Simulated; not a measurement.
# CH5Al (triplet): one geometry, many settings

What do other methods and options give for CH5Al (triplet) at this geometry, and how long do they take?

Program: an electronic-structure code, Gaussian basis. Level of theory: the settings change from run to run. These are calculated values, not measurements.

23 further runs of the same task are left out: 10 that didn't finish, 13 set aside as unsound or not needed. Runs told in other sessions of the task aren't counted.

## 1. What is computed

The geometry is a PBE0/def2-TZVP stationary point (not a proven minimum).

7 atoms, charge 0, spin multiplicity 3.

Atoms are counted from 1 here; the program's logs count them from 0.

Bond lengths: Al1–C2 2.244 Å, Al1–H3 1.654 Å, Al1–H4 1.602 Å, C2–H5 1.093 Å, C2–H6 1.083 Å, C2–H7 1.083 Å. Angles: C2–Al1–H3 69.3°, C2–Al1–H4 106.1°, H3–Al1–H4 115.8°, Al1–C2–H5 87.2°, Al1–C2–H6 108.7°, Al1–C2–H7 110.0°, H5–C2–H6 115.7°, H5–C2–H7 115.2°, H6–C2–H7 116.0°.

## 2. MP2 on ROHF/cc-pVDZ

in.yaml

```yaml
crystal:
  periodic: [false, false, false]
  atoms:
    - {symbol: Al, position_ang: [-0.075561, 0.043982, 0.780641]}
    - {symbol: C, position_ang: [0.033843, -0.074052, -1.457524]}
    - {symbol: H, position_ang: [0.785360, 1.318208, 0.170521]}
    - {symbol: H, position_ang: [0.792780, -1.184102, 1.332093]}
    - {symbol: H, position_ang: [-0.461553, -1.044708, -1.377941]}
    - {symbol: H, position_ang: [-0.564953, 0.725006, -1.876418]}
    - {symbol: H, position_ang: [1.067775, -0.109341, -1.777245]}
basis:
  gaussian: {orbitals: cc-pVDZ}
magnetization: {spin_polarized: false, initial_magnetization: 2}
correlation: {method: mp2, electrons: valence}
accuracy: high
```

Started as:

```bash
$ dft run in.yaml --threads 1 --pin off --events-out ev --progress --plain --max-ram 2393MiB
```

Standard output:

```text
Functional definition: HF
  name "HF"
  cite "Fock, Z. Phys. 61, 126 (1930) doi:10.1007/BF01340294"
  parent pbe
  exchange = exact_x
  correlation = 0
1346 factors; integrals over basis functions are off by at most 3.7e-9 eV
mean field evaluation 1: about -7687.5964 eV, gradient 1.6e1 eV
mean field evaluation 2: about -7687.6400 eV, gradient 1.6e1 eV
mean field evaluation 4: about -7689.0688 eV, gradient 2.3e0 eV
mean field evaluation 8: about -7689.1594 eV, gradient 3.8e-1 eV
mean field evaluation 16: about -7689.1646 eV, gradient 4.8e-8 eV
mean field -7689.16456937 eV, -282.5715860213 hartree, gradient 4.8e-8 eV, S^2 2.000000; 1 other end points of the search recorded, 0 dependent functions left out
mean field evaluation 32: about -7689.3123 eV, gradient 8.2e-3 eV
6 core orbitals not correlated: weight in the atoms' cores, before any rotation towards them, 1.000 or more for the frozen orbitals, at most 0.000 for the correlated occupied ones
reference -7689.16456937 eV, -282.5715860213 hartree; 7, 5 occupied and 44, 46 virtual orbitals, 1346 factors
second order -5.40897485 eV of doubles, -0.08392495 eV of singles
Total energy: -7694.65746917 eV, -282.7734463657 hartree
```

Wall time 1.4 s (1 thread of AMD EPYC 7B13, shared host).

## 3. BCCD(T) on UHF/cc-pVDZ

in.yaml: that of step 2 with these lines changed.

```diff
@@ -12,4 +12,4 @@
   gaussian: {orbitals: cc-pVDZ}
-magnetization: {spin_polarized: false, initial_magnetization: 2}
-correlation: {method: mp2, electrons: valence}
-accuracy: high
+magnetization: {spin_polarized: true, initial_magnetization: 2}
+correlation: {method: bccd_t, electrons: valence}
+output: {forces: true}
```

The command is unchanged.

Standard output:

```text
Functional definition: HF
  name "HF"
  cite "Fock, Z. Phys. 61, 126 (1930) doi:10.1007/BF01340294"
  parent pbe
  exchange = exact_x
  correlation = 0
525 factors; integrals over basis functions are off by at most 1.2e-3 eV
mean field evaluation 1: about -7687.6442 eV, gradient 1.3e1 eV
mean field evaluation 2: about -7687.6882 eV, gradient 1.3e1 eV
mean field evaluation 4: about -7689.2181 eV, gradient 1.9e0 eV
mean field evaluation 8: about -7689.3103 eV, gradient 1.7e-1 eV
mean field evaluation 16: about -7687.6442 eV, gradient 1.3e1 eV
mean field evaluation 32: about -7686.2969 eV, gradient 3.0e0 eV
mean field evaluation 64: about -7685.7146 eV, gradient 1.3e0 eV
mean field evaluation 96: about -7685.7199 eV, gradient 7.6e-2 eV
mean field -7689.31226085 eV, -282.5770135831 hartree, gradient 2.0e-6 eV, S^2 2.017909; 1 other end points of the search recorded, 0 dependent functions left out
6 core orbitals not correlated: weight in the atoms' cores, before any rotation towards them, 1.000 or more for the frozen orbitals, at most 0.000 for the correlated occupied ones
reference -7689.31226085 eV, -282.5770135831 hartree; 7, 5 occupied and 44, 46 virtual orbitals, 525 factors
second order -5.35220637 eV of doubles, -0.00000000 eV of singles
cycle   1  -6.15931923 eV  change   -8.1e-1 eV  update   7.2e-2
cycle   2  -6.46112536 eV  change   -3.0e-1 eV  update   3.0e-2
cycle   3  -6.49083237 eV  change   -3.0e-2 eV  update   1.6e-2
cycle   4  -6.48520106 eV  change    5.6e-3 eV  update   1.0e-2
cycle   5  -6.48271260 eV  change    2.5e-3 eV  update   5.5e-3
cycle   6  -6.48238921 eV  change    3.2e-4 eV  update   2.6e-3
cycle   7  -6.48201773 eV  change    3.7e-4 eV  update   1.1e-3
cycle   8  -6.48235157 eV  change   -3.3e-4 eV  update   4.5e-4
cycle   9  -6.48211119 eV  change    2.4e-4 eV  update   1.9e-4
cycle  10  -6.48211377 eV  change   -2.6e-6 eV  update   7.4e-5
cycle  11  -6.48213794 eV  change   -2.4e-5 eV  update   3.3e-5
cycle  12  -6.48213675 eV  change    1.2e-6 eV  update   1.2e-5
cycle  13  -6.48213491 eV  change    1.8e-6 eV  update   5.6e-6
cycle  14  -6.48213067 eV  change    4.2e-6 eV  update   2.6e-6
cycle  15  -6.48213018 eV  change    4.9e-7 eV  update   1.1e-6
perturbative correction -0.16820238 eV, -0.0061813235 hartree
the calculation of the forces begins
Total energy: -7695.96259341 eV, -282.8214087971 hartree
Atom 0 at    -0.075561     0.043982     0.780641 Å, force     0.024899     0.106711     0.350546 eV/Å
Atom 1 at     0.033843    -0.074052    -1.457524 Å, force    -0.024827    -0.074620    -0.082282 eV/Å
Atom 2 at     0.785360     1.318208     0.170521 Å, force    -0.012189     0.041598     0.084269 eV/Å
Atom 3 at     0.792780    -1.184102     1.332093 Å, force     0.003614    -0.046636     0.005228 eV/Å
Atom 4 at    -0.461553    -1.044708    -1.377941 Å, force    -0.217760    -0.418277     0.011921 eV/Å
Atom 5 at    -0.564953     0.725006    -1.876418 Å, force    -0.309246     0.409487    -0.212007 eV/Å
Atom 6 at     1.067775    -0.109341    -1.777245 Å, force     0.535509    -0.018264    -0.157675 eV/Å
Dipole moment:    -0.073088    -0.009091    -0.406428 e Å
```

It took 9.5 s on 1 thread of AMD EPYC 7B13, shared host; peak memory 0.32 GiB.

From the report: ⟨S²⟩ of the determinant 2.018 (pure triplet: 2.00); correlation -6.6503 eV; largest double amplitude 0.04.

## 4. HF (ROHF)/cc-pVDZ

in.yaml: that of step 3 with these lines changed.

```diff
@@ -12,4 +12,5 @@
   gaussian: {orbitals: cc-pVDZ}
-magnetization: {spin_polarized: true, initial_magnetization: 2}
-correlation: {method: bccd_t, electrons: valence}
-output: {forces: true}
+magnetization: {spin_polarized: false, initial_magnetization: 2}
+hamiltonian: {xc: hf}
+scf: {lower_state_search: off}
+output: {orbitals: {seedname: orbitals}}
```

Same command.

Standard output:

```text
Functional definition: HF
  name "HF"
  cite "Fock, Z. Phys. 61, 126 (1930) doi:10.1007/BF01340294"
  parent pbe
  exchange = exact_x
  correlation = 0
these checks for a lower state are left out or cut short: stability, starts, cluster_reference, orbital_swaps, neighbouring_geometries, increment
525 factors; integrals over basis functions are off by at most 1.2e-3 eV
mean field evaluation 1: about -7687.5976 eV, gradient 1.6e1 eV
mean field evaluation 2: about -7687.6402 eV, gradient 1.6e1 eV
mean field evaluation 4: about -7689.0684 eV, gradient 2.3e0 eV
mean field evaluation 8: about -7689.1593 eV, gradient 3.7e-1 eV
mean field -7689.16449837 eV, -282.5715834121 hartree, gradient 6.2e-6 eV, S^2 2.000000; 0 other end points of the search recorded, 0 dependent functions left out
reference -7689.16449837 eV, -282.5715834121 hartree; 13, 11 occupied and 44, 46 virtual orbitals, 525 factors
Total energy: -7689.16449837 eV, -282.5715834121 hartree
Checks for a lower state left out: stability, starts, cluster_reference, orbital_swaps, neighbouring_geometries, increment
```

Run time: 0.33 s. Hardware: 1 thread of AMD EPYC 7B13, shared host.

## 5. CCSDT(Q)/6-31G

in.yaml: that of step 4 with these lines changed.

```diff
@@ -11,6 +11,5 @@
 basis:
-  gaussian: {orbitals: cc-pVDZ}
-magnetization: {spin_polarized: false, initial_magnetization: 2}
-hamiltonian: {xc: hf}
-scf: {lower_state_search: off}
-output: {orbitals: {seedname: orbitals}}
+  gaussian: {orbitals: 6-31G}
+magnetization: {spin_polarized: true, initial_magnetization: 2}
+hamiltonian: {xc: {name: B3LYP}}
+correlation: {method: ccsdt_q, electrons: outside_noble_gas}
```

Launched as before.

Standard output:

```text
Functional definition: B3LYP
  name "B3LYP"
  cite "Stephens, Devlin, Chabalowski & Frisch, J. Phys. Chem. 98, 11623 (1994) doi:10.1021/j100096a001"
  cite "Becke, Phys. Rev. A 38, 3098 (1988) doi:10.1103/PhysRevA.38.3098"
  cite "Lee, Yang & Parr, Phys. Rev. B 37, 785 (1988) doi:10.1103/PhysRevB.37.785"
  cite "Vosko, Wilk & Nusair, Can. J. Phys. 58, 1200 (1980) doi:10.1139/p80-159"
  parameter a0 = 0.2
  parameter ax = 0.72
  parameter ac = 0.81
  exchange = (1 - a0 - ax)*slater_x + ax*b88_x + a0*exact_x
  correlation = (1 - ac)*vwn_rpa_c + ac*lyp_c
746 factors; integrals over basis functions are off by at most 1.3e-7 eV
mean field evaluation 1: about -7708.1588 eV, gradient 2.4e1 eV
mean field evaluation 2: about -7708.2639 eV, gradient 2.4e1 eV
mean field evaluation 4: about -7711.4016 eV, gradient 1.9e0 eV
mean field evaluation 8: about -7711.4459 eV, gradient 2.0e-1 eV
mean field evaluation 16: about -7711.4468 eV, gradient 9.0e-5 eV
mean field -7711.44681202 eV, -283.3904433353 hartree, gradient 3.5e-6 eV, S^2 2.004456; 0 other end points of the search recorded, 0 dependent functions left out
6 core orbitals not correlated: weight in the atoms' cores, before any rotation towards them, 1.000 or more for the frozen orbitals, at most 0.000 for the correlated occupied ones
reference -7687.45850650 eV, -282.5088893674 hartree; 7, 5 occupied and 19, 21 virtual orbitals, 746 factors
second order -3.41137452 eV of doubles, -0.18738222 eV of singles
cycle   1  -4.05734108 eV  change   -4.7e-1 eV  update   6.7e-2
cycle   2  -4.34242862 eV  change   -2.9e-1 eV  update   3.1e-2
cycle   3  -4.43901977 eV  change   -9.7e-2 eV  update   1.5e-2
cycle   4  -4.44222725 eV  change   -3.2e-3 eV  update   5.9e-3
cycle   5  -4.44390008 eV  change   -1.7e-3 eV  update   2.3e-3
cycle   6  -4.44422943 eV  change   -3.3e-4 eV  update   1.2e-3
cycle   7  -4.44416993 eV  change    6.0e-5 eV  update   5.0e-4
cycle   8  -4.44436739 eV  change   -2.0e-4 eV  update   2.4e-4
cycle   9  -4.44434569 eV  change    2.2e-5 eV  update   1.2e-4
cycle  10  -4.44427645 eV  change    6.9e-5 eV  update   6.7e-5
cycle  11  -4.44431254 eV  change   -3.6e-5 eV  update   3.6e-5
cycle  12  -4.44430271 eV  change    9.8e-6 eV  update   2.0e-5
cycle  13  -4.44430568 eV  change   -3.0e-6 eV  update   8.1e-6
cycle  14  -4.44430296 eV  change    2.7e-6 eV  update   4.2e-6
cycle  15  -4.44430127 eV  change    1.7e-6 eV  update   1.9e-6
cycle  16  -4.44430067 eV  change    6.0e-7 eV  update   8.5e-7
perturbative correction -0.00433590 eV, -0.0001593413 hartree
Total energy: -7691.90714307 eV, -282.6723737459 hartree
```

It took 9.5 s on 1 thread of AMD EPYC 7B13, shared host.

From the report: ⟨S²⟩ of the determinant 2.004 (pure triplet: 2.00); correlation -4.4486 eV; T1 0.015; largest double amplitude 0.04. The orbitals are Kohn-Sham ones, so correlation energy and T1 don't compare with those on Hartree-Fock orbitals.

(Continued in part 2 of 2.)
